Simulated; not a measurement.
MgSe (rock salt, Fm-3m), plane-wave PAW PBE, all energies at zero smearing, with the estimated change up to a 700 eV cutoff added, with one set of potentials and settings (totals compare only within such a set). Cell of 2 atoms (1 Se, 1 Mg): -7395.364 eV.

```tsv
element	reference phase	E (eV/atom)
Se	P3_121, 3 atoms in the cell	-5469.0798
Mg	P6_3/mmc, 2 atoms in the cell	-1923.8026
```

Formation energy per atom, worked out: (-7395.364 − 1×(-5469.0798) − 1×(-1923.8026))/2 = -1.241 eV/atom (-120 kJ per mol of atoms), at 0 K, without zero-point energy or fitted corrections.

Measured, for comparison: ΔH_f (eV/atom) -1.52 [room temperature; 298 K; as given in Yubo Zhang, Daniil A. Kitchaev, Julia Yang et al., npj Computational Materials (2018), doi:10.1038/s41524-018-0065-z] against -1.24. The calculation is for a static lattice.

Symmetry was held in the PBE relaxation. The references are the lowest solids computed at this level, not always the standard phases.

Potentials: the later of the program's two PAW sets.
